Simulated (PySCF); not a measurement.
# SiH4: electronic structure in real space, part 2 of 4

For SiH4, the scripts below localise its valence orbitals, analyse its density (charges, bond critical points, surface potential), see where an electron leaves and enters, pull one bond apart with RHF, UHF and CASSCF and measure its response to a uniform field.

PySCF 2.14.0; Gaussian basis, gas phase. The steps go on from the part before.

### Step 6. Removing and adding an electron (B3LYP/6-311+g**)

Contents of input.py:

```python
import numpy as np
from pyscf import gto, scf, dft
from pyscf.scf import atom_ks, atom_hf
from scipy.linalg import block_diag

def solve(mol, dm0=None, hcore=None):
    mf = (dft.UKS if mol.spin else dft.RKS)(mol, xc='b3lyp')
    mf.grids.level = 3
    mf = mf.density_fit(auxbasis='def2-universal-jkfit')
    mf.conv_tol, mf.max_cycle = 1e-8, 80
    if hcore is not None:
        mf.get_hcore = lambda *args: hcore
    mf.kernel(dm0)
    if not mf.converged:
        mf = mf.newton().run(mf.mo_coeff, mf.mo_occ, max_cycle=30)
    assert mf.converged, 'SCF not converged'
    return mf

mol = gto.M(atom='''
Si     0.00000     0.00000     0.00005
H     -1.10522     0.44905     0.84295
H      1.10520    -0.44905     0.84294
H      0.44920     1.10480    -0.84331
H     -0.44923    -1.10481    -0.84330
''', basis='6-311+g**', charge=0, spin=0, verbose=4)
mf = solve(mol)
out = dict(e0=mf.e_tot, dm0=mf.make_rdm1(), c=mf.mo_coeff, occ=mf.mo_occ, eps=mf.mo_energy)
for name, dq, spin in [('cation', 1, 1), ('anion', -1, 1)]:
    ion = mol.copy().set(charge=mol.charge + dq, spin=spin).build()
    mi = solve(ion)
    if spin and dq > 0 and mol.nao < 130:
        c, _, stable, _ = mi.stability(return_status=True)
        if not stable:
            mi = solve(ion, mi.make_rdm1(c, mi.mo_occ))
    print(name, 'vertical energy change / eV', (mi.e_tot - mf.e_tot) * 27.211386)
    out.update({'e_' + name: mi.e_tot, 'dm_' + name: mi.make_rdm1(), 's2_' + name: mi.spin_square()[0], 'eps_' + name: mi.mo_energy, 'occ_' + name: mi.mo_occ})
# spherically averaged free atoms, for the promolecule
atm = atom_ks.get_atm_nrks(mol, xc='b3lyp')
pro = block_diag(*[(atm[a[0]][2] * atm[a[0]][3]) @ atm[a[0]][2].T for a in mol._atom])
np.savez('result.npz', pro=pro, **out)
```

Started as:

```console
OMP_NUM_THREADS=1 python input.py
```

Log:

```text
[ENV] PYSCF_TMPDIR <dir>
[ENV] PYSCF_MAX_MEMORY 1650
[INPUT] verbose = 4
[INPUT] num. atoms = 5
[INPUT] num. electrons = 18
[INPUT] charge = 0
[INPUT] spin (= nelec alpha-beta = 2S) = 0
[INPUT] symmetry False subgroup None
[INPUT] Mole.unit = angstrom
[INPUT] Symbol           X                Y                Z      unit          X                Y                Z       unit  Magmom
[INPUT]  1 Si     0.000000000000   0.000000000000   0.000050000000 AA    0.000000000000   0.000000000000   0.000094486306 Bohr   0.0
[INPUT]  2 H     -1.105220000000   0.449050000000   0.842950000000 AA   -2.088563107392   0.848581516236   1.592944636702 Bohr   0.0
[INPUT]  3 H      1.105200000000  -0.449050000000   0.842940000000 AA    2.088525312869  -0.848581516236   1.592925739441 Bohr   0.0
[INPUT]  4 H      0.449200000000   1.104800000000  -0.843310000000 AA    0.848864975155   2.087769422419  -1.593624938107 Bohr   0.0
[INPUT]  5 H     -0.449230000000  -1.104810000000  -0.843300000000 AA   -0.848921666938  -2.087788319681  -1.593606040846 Bohr   0.0

nuclear repulsion = 21.6186866925667
number of shells = 30
number of NR pGTOs = 81
number of NR cGTOs = 54
basis = 6-311+g**
ecp = {}

******** <class 'pyscf.df.df_jk.DFRKS'> ********
method = DFRKS
initial guess = minao
damping factor = 0
level_shift factor = 0
DIIS = <class 'pyscf.scf.diis.CDIIS'>
diis_start_cycle = 1
diis_space = 8
diis_damp = 0
SCF conv_tol = 1e-08
SCF conv_tol_grad = None
SCF max_cycles = 80
direct_scf = False
XC library pyscf.dft.libxc version 7.0.0
    S. Lehtola, C. Steigemann, M. J.T. Oliveira, and M. A.L. Marques.,  SoftwareX 7, 1–5 (2018)
XC functionals = b3lyp
    P. J. Stephens, F. J. Devlin, C. F. Chabalowski, and M. J. Frisch.,  J. Phys. Chem. 98, 11623 (1994)
radial grids:
    Treutler-Ahlrichs [JCP 102, 346 (1995); DOI:10.1063/1.469408] (M4) radial grids

becke partition: Becke, JCP 88, 2547 (1988); DOI:10.1063/1.454033
pruning grids: <function nwchem_prune at 0x7c46bb067600>
grids dens level: 3
symmetrized grids: False
atomic radii adjust function: <function treutler_atomic_radii_adjust at 0x7c46bb067ba0>
small_rho_cutoff = 0
Set gradient conv threshold to 0.0001
Initial guess from minao.
tot grids = 58416
******** <class 'pyscf.df.df.DF'> ********
auxbasis = def2-universal-jkfit
init E= -291.656105141984
[... the frontier-level lines of each cycle are left out ...]
cycle= 1 E= -291.911353958101  delta_E= -0.255  |g|= 0.123  |ddm|= 1.41
cycle= 2 E= -291.913379371  delta_E= -0.00203  |g|= 0.0409  |ddm|= 0.109
cycle= 3 E= -291.913489240479  delta_E= -0.00011  |g|= 0.00628  |ddm|= 0.0162
cycle= 4 E= -291.913492400443  delta_E= -3.16e-06  |g|= 0.00113  |ddm|= 0.00402
cycle= 5 E= -291.913492810478  delta_E= -4.1e-07  |g|= 0.000234  |ddm|= 0.00159
cycle= 6 E= -291.913492826234  delta_E= -1.58e-08  |g|= 4.74e-06  |ddm|= 0.000221
cycle= 7 E= -291.913492826246  delta_E= -1.2e-11  |g|= 4.88e-07  |ddm|= 1.33e-05
Extra cycle  E= -291.913492826246  delta_E= 2.27e-13  |g|= 2.19e-07  |ddm|= 1.14e-06
converged SCF energy = -291.913492826246

******** <class 'pyscf.df.df_jk.DFUKS'> ********
method = DFUKS
initial guess = minao
damping factor = 0
level_shift factor = 0
DIIS = <class 'pyscf.scf.diis.CDIIS'>
diis_start_cycle = 1
diis_space = 8
diis_damp = 0
SCF conv_tol = 1e-08
SCF conv_tol_grad = None
SCF max_cycles = 80
direct_scf = False
number electrons alpha = 9  beta = 8
XC library pyscf.dft.libxc version 7.0.0
    S. Lehtola, C. Steigemann, M. J.T. Oliveira, and M. A.L. Marques.,  SoftwareX 7, 1–5 (2018)
XC functionals = b3lyp
    P. J. Stephens, F. J. Devlin, C. F. Chabalowski, and M. J. Frisch.,  J. Phys. Chem. 98, 11623 (1994)
radial grids:
    Treutler-Ahlrichs [JCP 102, 346 (1995); DOI:10.1063/1.469408] (M4) radial grids

becke partition: Becke, JCP 88, 2547 (1988); DOI:10.1063/1.454033
pruning grids: <function nwchem_prune at 0x7c46bb067600>
grids dens level: 3
symmetrized grids: False
atomic radii adjust function: <function treutler_atomic_radii_adjust at 0x7c46bb067ba0>
small_rho_cutoff = 0
Set gradient conv threshold to 0.0001
tot grids = 58416
******** <class 'pyscf.df.df.DF'> ********
auxbasis = def2-universal-jkfit
init E= -291.656105141984



cycle= 1 E= -291.43366012175  delta_E= 0.222  |g|= 0.16  |ddm|= 1.01
cycle= 2 E= -291.447881763045  delta_E= -0.0142  |g|= 0.105  |ddm|= 0.255
cycle= 3 E= -291.452258604446  delta_E= -0.00438  |g|= 0.0147  |ddm|=  0.1
cycle= 4 E= -291.45236382029  delta_E= -0.000105  |g|= 0.0111  |ddm|= 0.0289
cycle= 5 E= -291.452473595109  delta_E= -0.00011  |g|= 0.00224  |ddm|= 0.0143
cycle= 6 E= -291.452483608572  delta_E= -1e-05  |g|= 0.00139  |ddm|= 0.00574
cycle= 7 E= -291.452485875996  delta_E= -2.27e-06  |g|= 0.000836  |ddm|= 0.00214
cycle= 8 E= -291.452486810468  delta_E= -9.34e-07  |g|= 0.000581  |ddm|= 0.00146
cycle= 9 E= -291.452487620573  delta_E= -8.1e-07  |g|= 0.000143  |ddm|= 0.00247
cycle= 10 E= -291.452487668717  delta_E= -4.81e-08  |g|= 3.68e-05  |ddm|= 0.000654
cycle= 11 E= -291.452487670744  delta_E= -2.03e-09  |g|= 5.83e-06  |ddm|= 0.000122
Extra cycle  E= -291.452487670722  delta_E= 2.19e-11  |g|= 7.59e-06  |ddm|= 1.62e-05
converged SCF energy = -291.452487670722  <S^2> = 0.75887673  2S+1 = 2.0088571
uhf_internal: lowest eigs of H = [0.04690204 0.04702589 0.43757429]
<class 'pyscf.df.df_jk.DFUKS'> wavefunction is stable in the internal stability analysis
cation vertical energy change / eV 12.544589234947193

******** <class 'pyscf.df.df_jk.DFUKS'> ********
method = DFUKS
initial guess = minao
damping factor = 0
level_shift factor = 0
DIIS = <class 'pyscf.scf.diis.CDIIS'>
diis_start_cycle = 1
diis_space = 8
diis_damp = 0
SCF conv_tol = 1e-08
SCF conv_tol_grad = None
SCF max_cycles = 80
direct_scf = False
number electrons alpha = 10  beta = 9
XC library pyscf.dft.libxc version 7.0.0
    S. Lehtola, C. Steigemann, M. J.T. Oliveira, and M. A.L. Marques.,  SoftwareX 7, 1–5 (2018)
XC functionals = b3lyp
    P. J. Stephens, F. J. Devlin, C. F. Chabalowski, and M. J. Frisch.,  J. Phys. Chem. 98, 11623 (1994)
radial grids:
    Treutler-Ahlrichs [JCP 102, 346 (1995); DOI:10.1063/1.469408] (M4) radial grids

becke partition: Becke, JCP 88, 2547 (1988); DOI:10.1063/1.454033
pruning grids: <function nwchem_prune at 0x7c46bb067600>
grids dens level: 3
symmetrized grids: False
atomic radii adjust function: <function treutler_atomic_radii_adjust at 0x7c46bb067ba0>
small_rho_cutoff = 0
Set gradient conv threshold to 0.0001
tot grids = 58416
******** <class 'pyscf.df.df.DF'> ********
auxbasis = def2-universal-jkfit
init E= -291.656105141984


cycle= 1 E= -291.849522259664  delta_E= -0.193  |g|= 0.108  |ddm|= 4.06
cycle= 2 E= -291.862813371053  delta_E= -0.0133  |g|= 0.0546  |ddm|= 2.64
cycle= 3 E= -291.86552464544  delta_E= -0.00271  |g|= 0.0187  |ddm|= 0.278
cycle= 4 E= -291.865715526507  delta_E= -0.000191  |g|= 0.00397  |ddm|= 0.207
cycle= 5 E= -291.865735670117  delta_E= -2.01e-05  |g|= 0.000592  |ddm|= 0.145
cycle= 6 E= -291.865736630718  delta_E= -9.61e-07  |g|= 0.00013  |ddm|= 0.0382
cycle= 7 E= -291.865736652891  delta_E= -2.22e-08  |g|= 1.49e-05  |ddm|= 0.00444
cycle= 8 E= -291.865736653372  delta_E= -4.81e-10  |g|= 3.09e-06  |ddm|= 0.000193
Extra cycle  E= -291.865736653403  delta_E= -3.09e-11  |g|= 1.53e-06  |ddm|= 0.000101
converged SCF energy = -291.865736653403  <S^2> = 0.75014906  2S+1 = 2.0001491
anion vertical energy change / eV 1.299511653089858
Spherically averaged atomic KS for {'H', 'Si'}

******** <class 'pyscf.scf.atom_ks.AtomSphAverageRKS'> ********
method = AtomSphAverageRKS
initial guess = vsap
damping factor = 0
level_shift factor = 0
diis_start_cycle = 1
diis_space = 12
SCF conv_tol = 1e-09
SCF conv_tol_grad = None
SCF max_cycles = 50
direct_scf = True
direct_scf_tol = 1e-13
XC library pyscf.dft.libxc version 7.0.0
    S. Lehtola, C. Steigemann, M. J.T. Oliveira, and M. A.L. Marques.,  SoftwareX 7, 1–5 (2018)
XC functionals = b3lyp
    P. J. Stephens, F. J. Devlin, C. F. Chabalowski, and M. J. Frisch.,  J. Phys. Chem. 98, 11623 (1994)
radial grids:
    Treutler-Ahlrichs [JCP 102, 346 (1995); DOI:10.1063/1.469408] (M4) radial grids

becke partition: Becke, JCP 88, 2547 (1988); DOI:10.1063/1.454033
pruning grids: <function nwchem_prune at 0x7c46bb067600>
grids dens level: 3
symmetrized grids: False
atomic radii adjust function: <function treutler_atomic_radii_adjust at 0x7c46bb067ba0>
User specified grid scheme (100, 434)
small_rho_cutoff = 0
Set gradient conv threshold to 3.16228e-05
tot grids = 24008
init E= -267.702395758802
cycle= 1 E= -267.711034605736  delta_E= -0.00864  |g|=    0  |ddm|= 0.266
cycle= 2 E= -267.712170396428  delta_E= -0.00114  |g|=    0  |ddm|= 0.181
cycle= 3 E= -267.712854092589  delta_E= -0.000684  |g|=    0  |ddm|= 0.0828
cycle= 4 E= -267.712894159514  delta_E= -4.01e-05  |g|=    0  |ddm|= 0.0314
cycle= 5 E= -267.712918231299  delta_E= -2.41e-05  |g|=    0  |ddm|= 0.0155
cycle= 6 E= -267.712919609241  delta_E= -1.38e-06  |g|=    0  |ddm|= 0.00576
cycle= 7 E= -267.712920435558  delta_E= -8.26e-07  |g|=    0  |ddm|= 0.00287
cycle= 8 E= -267.712920482868  delta_E= -4.73e-08  |g|=    0  |ddm|= 0.00106
cycle= 9 E= -267.712920511229  delta_E= -2.84e-08  |g|=    0  |ddm|= 0.000532
cycle= 10 E= -267.712920512852  delta_E= -1.62e-09  |g|=    0  |ddm|= 0.000197
cycle= 11 E= -267.712920513891  delta_E= -1.04e-09  |g|=    0  |ddm|= 6.4e-05
cycle= 12 E= -267.712920513915  delta_E= -2.4e-11  |g|=    0  |ddm|= 7.87e-06
Extra cycle  E= -267.712920513917  delta_E= -1.93e-12  |g|=    0  |ddm|= 6.94e-06
Atomic HF for atom  Si  converged. SCF energy = -267.712920513917

******** <class 'pyscf.scf.atom_ks.AtomSphAverageRKS'> ********
method = AtomSphAverageRKS
initial guess = vsap
damping factor = 0
level_shift factor = 0
diis_start_cycle = 1
diis_space = 12
SCF conv_tol = 1e-09
SCF conv_tol_grad = None
SCF max_cycles = 50
direct_scf = True
direct_scf_tol = 1e-13
XC library pyscf.dft.libxc version 7.0.0
    S. Lehtola, C. Steigemann, M. J.T. Oliveira, and M. A.L. Marques.,  SoftwareX 7, 1–5 (2018)
XC functionals = b3lyp
    P. J. Stephens, F. J. Devlin, C. F. Chabalowski, and M. J. Frisch.,  J. Phys. Chem. 98, 11623 (1994)
radial grids:
    Treutler-Ahlrichs [JCP 102, 346 (1995); DOI:10.1063/1.469408] (M4) radial grids

becke partition: Becke, JCP 88, 2547 (1988); DOI:10.1063/1.454033
pruning grids: <function nwchem_prune at 0x7c46bb067600>
grids dens level: 3
symmetrized grids: False
atomic radii adjust function: <function treutler_atomic_radii_adjust at 0x7c46bb067ba0>
User specified grid scheme (100, 434)
small_rho_cutoff = 0
Set gradient conv threshold to 3.16228e-05
tot grids = 26240
init E= 21.1831555645249
cycle= 1 E= 21.1714276507216  delta_E= -0.0117  |g|=    0  |ddm|= 0.296
cycle= 2 E= 21.1712238737591  delta_E= -0.000204  |g|=    0  |ddm|= 0.0349
cycle= 3 E= 21.1712198093531  delta_E= -4.06e-06  |g|=    0  |ddm|= 0.00502
cycle= 4 E= 21.1712197294217  delta_E= -7.99e-08  |g|=    0  |ddm|= 0.000701
cycle= 5 E= 21.1712197278466  delta_E= -1.58e-09  |g|=    0  |ddm|= 9.85e-05
cycle= 6 E= 21.1712197278207  delta_E= -2.59e-11  |g|=    0  |ddm|= 6.96e-06
Extra cycle  E= 21.1712197278151  delta_E= -5.62e-12  |g|=    0  |ddm|= 5.88e-06
Atomic HF for atom  H  converged. SCF energy = 21.1712197278151
```

It took 17 s on 1 thread of Intel Xeon Gold 6455B (Sapphire Rapids), shared host; peak memory 0.31 GiB.

(Continued in part 3 of 4.)
